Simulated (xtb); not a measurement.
xtb input (GFN2-xTB):

```bash
xtb mol.xyz --gfn 2 --sp --chrg 0 --uhf 0
```
mol.xyz:
```
7

C      0.00598162    -0.74638564    -0.79142779
S     -0.00405660     0.00755066     0.86715118
C      0.00148343     0.73249072    -0.80432606
H     -0.90354333    -1.26373096    -1.06830194
H      0.92121449    -1.25810671    -1.05981456
H      0.91360094     1.24501043    -1.08164591
H     -0.91115687     1.23938617    -1.09013329
```

Output:

```
           -------------------------------------------------
          |                Calculation Setup                |
           -------------------------------------------------

           -------------------------------------------------
          |                 G F N 2 - x T B                 |
           -------------------------------------------------

        Reference                      10.1021/acs.jctc.8b01176
      * Hamiltonian:
        H0-scaling (s, p, d)           1.850000    2.230000    2.230000
        zeta-weighting                 0.500000
      * Dispersion:
        s8                             2.700000
        a1                             0.520000
        a2                             5.000000
        s9                             5.000000
      * Repulsion:
        kExp                           1.500000    1.000000
        rExp                           1.000000
      * Coulomb:
        alpha                          2.000000
        third order                    shell-resolved
        anisotropic                    true
        a3                             3.000000
        a5                             4.000000
        cn-shift                       1.200000
        cn-exp                         4.000000
        max-rad                        5.000000

          ...................................................
          :                      SETUP                      :
          :.................................................:
          :  # basis functions                  22          :
          :  # atomic orbitals                  21          :
          :  # shells                           11          :
          :  # electrons                        18          :
          :  max. iterations                   250          :
          :  Hamiltonian                  GFN2-xTB          :
          :  restarted?                      false          :
          :  GBSA solvation                  false          :
          :  PC potential                    false          :
          :  electronic temp.          300.0000000     K    :
          :  accuracy                    1.0000000          :
          :  -> integral cutoff          0.2500000E+02      :
          :  -> integral neglect         0.1000000E-07      :
          :  -> SCF convergence          0.1000000E-05 Eh   :
          :  -> wf. convergence          0.1000000E-03 e    :
          :  Broyden damping             0.4000000          :
          :  net charge                          0          :
          :  unpaired electrons                  0          :
          ...................................................

 iter      E             dE          RMSdq      gap      omega  full diag
   1     -9.6051603 -0.960516E+01  0.628E+00    4.61       0.0  T
   2     -9.6348322 -0.296719E-01  0.349E+00    3.71       1.0  T
   3     -9.6370508 -0.221852E-02  0.129E+00    3.79       1.0  T
   4     -9.6386780 -0.162727E-02  0.453E-01    3.60       1.0  T
   5     -9.6386887 -0.107094E-04  0.890E-02    3.59       1.0  T
   6     -9.6386897 -0.100040E-05  0.315E-02    3.59       1.2  T
   7     -9.6386922 -0.242950E-05  0.966E-03    3.59       3.9  T
   8     -9.6386922 -0.477486E-07  0.276E-03    3.59      13.7  T
   9     -9.6386922 -0.114249E-07  0.667E-04    3.59      56.6  T
  10     -9.6386922 -0.949717E-09  0.171E-04    3.59     221.4  T

   *** convergence criteria satisfied after 10 iterations ***

         #    Occupation            Energy/Eh            Energy/eV
      -------------------------------------------------------------
         1        2.0000           -0.7164199             -19.4948
       ...           ...                  ...                  ...
         3        2.0000           -0.5943034             -16.1718
         4        2.0000           -0.5455643             -14.8456
         5        2.0000           -0.5251473             -14.2900
         6        2.0000           -0.4797667             -13.0551
         7        2.0000           -0.4679825             -12.7345
         8        2.0000           -0.4391163             -11.9490
         9        2.0000           -0.3639886              -9.9046 (HOMO)
        10                         -0.2320579              -6.3146 (LUMO)
        11                         -0.1637451              -4.4557
        12                         -0.0000708              -0.0019
        13                          0.0035219               0.0958
        14                          0.0123069               0.3349
       ...                                ...                  ...
        21                          0.3605870               9.8121
      -------------------------------------------------------------
                  HL-Gap            0.1319308 Eh            3.5900 eV
             Fermi-level           -0.2980232 Eh           -8.1096 eV

 SCC (total)                   0 d,  0 h,  0 min,  0.013 sec
 SCC setup                      ...        0 min,  0.000 sec (  0.654%)
 Dispersion                     ...        0 min,  0.000 sec (  0.275%)
 classical contributions        ...        0 min,  0.000 sec (  0.112%)
 integral evaluation            ...        0 min,  0.005 sec ( 36.138%)
 iterations                     ...        0 min,  0.003 sec ( 19.092%)
 molecular gradient             ...        0 min,  0.006 sec ( 42.080%)
 printout                       ...        0 min,  0.000 sec (  1.441%)

         :::::::::::::::::::::::::::::::::::::::::::::::::::::
         ::                     SUMMARY                     ::
         :::::::::::::::::::::::::::::::::::::::::::::::::::::
         :: total energy              -9.534554649255 Eh    ::
         :: gradient norm              0.016362942388 Eh/a0 ::
         :: HOMO-LUMO gap              3.590019087736 eV    ::
         ::.................................................::
         :: SCC energy                -9.638691942761 Eh    ::
         :: -> isotropic ES            0.003891739516 Eh    ::
         :: -> anisotropic ES          0.000799774304 Eh    ::
         :: -> anisotropic XC          0.009221122292 Eh    ::
         :: -> dispersion             -0.002864226099 Eh    ::
         :: repulsion energy           0.104137293506 Eh    ::
         :: add. restraining           0.000000000000 Eh    ::
         :: total charge               0.000000000000 e     ::
         :::::::::::::::::::::::::::::::::::::::::::::::::::::

           -------------------------------------------------
          |                Property Printout                |
           -------------------------------------------------

    * Orbital Energies and Occupations

         #    Occupation            Energy/Eh            Energy/eV
      -------------------------------------------------------------
         1        2.0000           -0.7164199             -19.4948
         2        2.0000           -0.6354347             -17.2911
         3        2.0000           -0.5943034             -16.1718
         4        2.0000           -0.5455643             -14.8456
         5        2.0000           -0.5251473             -14.2900
         6        2.0000           -0.4797667             -13.0551
         7        2.0000           -0.4679825             -12.7345
         8        2.0000           -0.4391163             -11.9490
         9        2.0000           -0.3639886              -9.9046 (HOMO)
        10                         -0.2320579              -6.3146 (LUMO)
        11                         -0.1637451              -4.4557
        12                         -0.0000708              -0.0019
        13                          0.0035219               0.0958
        14                          0.0123069               0.3349
Note: The following floating-point exceptions are signalling: IEEE_DENORMAL
normal termination of xtb
        15                          0.0255321               0.6948
        16                          0.1452649               3.9529
        17                          0.1812701               4.9326
        18                          0.1872689               5.0958
        19                          0.2745534               7.4710
        20                          0.3279701               8.9245
        21                          0.3605870               9.8121
      -------------------------------------------------------------
                  HL-Gap            0.1319308 Eh            3.5900 eV
             Fermi-level           -0.2980232 Eh           -8.1096 eV

     #   Z          covCN         q      C6AA      α(0)
     1   6 C        3.798    -0.006    20.698     6.478
     2  16 S        1.938    -0.208   149.892    20.606
     3   6 C        3.798    -0.006    20.698     6.478
     4   1 H        0.925     0.055     2.257     2.349
     5   1 H        0.925     0.055     2.257     2.349
     6   1 H        0.925     0.055     2.257     2.349
     7   1 H        0.925     0.055     2.257     2.349

 Mol. C6AA /au·bohr⁶  :        744.244981
 Mol. C8AA /au·bohr⁸  :      24058.231513
 Mol. α(0) /au        :         42.958836

Wiberg/Mayer (AO) data.
largest (>0.10) Wiberg bond orders for each atom

 ---------------------------------------------------------------------------
     #   Z sym  total        # sym  WBO       # sym  WBO       # sym  WBO
 ---------------------------------------------------------------------------
     1   6 C    3.953 --     3 C    1.037     4 H    0.979     5 H    0.979
                             2 S    0.957
     2  16 S    1.954 --     1 C    0.957     3 C    0.957
     3   6 C    3.953 --     1 C    1.037     7 H    0.979     6 H    0.979
                             2 S    0.957
     4   1 H    0.997 --     1 C    0.979
     5   1 H    0.997 --     1 C    0.979
     6   1 H    0.997 --     3 C    0.979
     7   1 H    0.997 --     3 C    0.979
 ---------------------------------------------------------------------------

Topologies differ in total number of bonds
Writing topology from bond orders to xtbtopo.mol

molecular dipole:
                 x           y           z       tot (Debye)
 q only:        0.004      -0.007      -0.768
   full:        0.005      -0.009      -1.070       2.720
molecular quadrupole (traceless):
                xx          xy          yy          xz          yz          zz
 q only:       -0.110      -0.003       0.719       0.002      -0.012      -0.609
  q+dip:        1.924       0.003       1.096       0.023      -0.036      -3.021
   full:        0.552      -0.002       1.308       0.011      -0.028      -1.860

           -------------------------------------------------
          | TOTAL ENERGY               -9.534554649255 Eh   |
          | GRADIENT NORM               0.016362942388 Eh/α |
          | HOMO-LUMO GAP               3.590019087736 eV   |
           -------------------------------------------------

------------------------------------------------------------------------
------------------------------------------------------------------------
 total:
 SCF:
```
